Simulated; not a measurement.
With LDA (plane waves, PAW), V in the bcc (W type) structure (Im-3m) relaxes to a = 2.926 Å.

Electronic character: metallic (no gap).

The bulk modulus is 210 GPa. The relaxed-ion elastic constants in GPa are C11 = 314, C12 = 158, C44 = 11.4. The elastic constants imply a Debye temperature near 295 K.

Measured, for comparison: a (Å) 3.021 [static lattice; 0 K; as given in Daniel Mejia-Rodriguez, S. B. Trickey, Physical review. B. (2018), arXiv:1807.09216] against 2.926; B₀ (GPa) 161 [static lattice; 0 K; as given in H. Levämäki, M. P. J. Punkkinen, K. Kokko et al., Physical Review B (2014), arXiv:1402.3671] against 210; C11 (GPa) 232 [0 K or low temperature; 0 K; as given in Rui Wang, Xiaoxiao Ma, Linfeng Zhang et al., Physical Review Materials (2022), arXiv:2209.12322] against 314. The calculation is for a static lattice.

The LDA relaxation kept the symmetry of its start. The run is not spin-polarised. As this level gives no gap, shear constants depend on the k-mesh and smearing (Fermi–Dirac, 0.1 eV here). On the denser mesh and wider smearing of the elastic run this cell carries a stress of 0.4 GPa.

Potentials: the earlier of the program's two PAW sets. The files were generated under PBE; for other functionals the program regenerates the frozen cores, and for LDA and PBEsol the local potential too.
